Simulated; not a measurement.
Reaction: Si2H6 (SMILES [SiH3][SiH3]) → 2 SiH3 (SMILES [SiH3], doublet) (the Si-Si bond breaks)
Each species at its own B3LYP-D3(BJ)/def2-TZVP minimum.

Quantity: bond dissociation energy (enthalpy at 298 K, B3LYP-D3(BJ) rigid-rotor harmonic-oscillator terms), in kcal/mol. Open shells are spin-unrestricted; no spin-orbit coupling. CBS(X,Y): correlation extrapolated as X^-3, Hartree-Fock from the larger set (Q,5: extrapolated as (X+1)exp(-9√X)). A bracket is a step between two methods taken in the basis named. Functionals run without relativity, which enters their misses. Double hybrids freeze cores in their MP2 part. '+ core + X2C': CCSD(T) terms for core correlation (cc-pwCVTZ, 1s frozen past Ne) and scalar relativity (cc-pVTZ-DK).

From measured enthalpies of formation at 298 K: 76.7 kcal/mol (G2/97 table in ASE (Curtiss et al.)). The calculations leave out spin-orbit terms.

How far off this value is PBE/def2-TZVPD, in which direction, and which of these levels come nearer: B3LYP/def2-TZVPD, PBE0/def2-TZVPD, wB97M-V/def2-TZVPD, B2PLYP/def2-TZVPD, CCSD(T)/CBS(cc-pV(Q+d)Z,cc-pV(5+d)Z) + core + X2C?

PBE gives 72.4 kcal/mol, 4.3 kcal/mol below it. Errors of the others: B3LYP/def2-TZVPD -5.9; PBE0/def2-TZVPD -3.8; wB97M-V/def2-TZVPD 0.5; B2PLYP/def2-TZVPD -4.1; CCSD(T)/CBS(cc-pV(Q+d)Z,cc-pV(5+d)Z) + core + X2C 0.2; CCSD(T)/CBS(cc-pV(Q+d)Z,cc-pV(5+d)Z) + [CCSDT(Q) - CCSD(T)]/cc-pV(D+d)Z + core + X2C 0.3 kcal/mol. Nearer than PBE: PBE0/def2-TZVPD, wB97M-V/def2-TZVPD, B2PLYP/def2-TZVPD, CCSD(T)/CBS(cc-pV(Q+d)Z,cc-pV(5+d)Z) + core + X2C, CCSD(T)/CBS(cc-pV(Q+d)Z,cc-pV(5+d)Z) + [CCSDT(Q) - CCSD(T)]/cc-pV(D+d)Z + core + X2C.
